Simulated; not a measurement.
SrTe (rock salt): measured values beside static-lattice DFT from the program (plane waves, PAW), each functional on its own relaxed cell.

Basis and source of the measured values:
- a, V, B₀: temperature not stated; as given in S. C. Rakesh Roshan, N. Yedukondalu, Rajmohan Muthaiah et al., ACS Applied Energy Materials (2021), arXiv:2110.13857

```csv
quantity,measured,HSE06,LDA,PBE,PBEsol,r²SCAN
a (Å),___,6.696,6.526,6.719,6.607,6.706
V (Å³/atom),___,37.53,34.74,37.91,36.05,37.69
B₀ (GPa),___,34.3,39.3,32.4,35.7,34.9
```

Q: What belongs in the gaps?

A: 
- a (Å), measured: 6.659
- V (Å³/atom), measured: 36.91
- B₀ (GPa), measured: 39.5

Where the basis is not the static lattice, differences also hold thermal and zero-point effects, which the calculations leave out.

All cells were relaxed under the symmetry of their starts (and spin orders); stability against distortions was not tested throughout. Scalar-relativistic: spin–orbit coupling is off unless named, which matters more the heavier the elements.

Potentials: the later of the program's two PAW sets.

The program is a plane-wave DFT code.
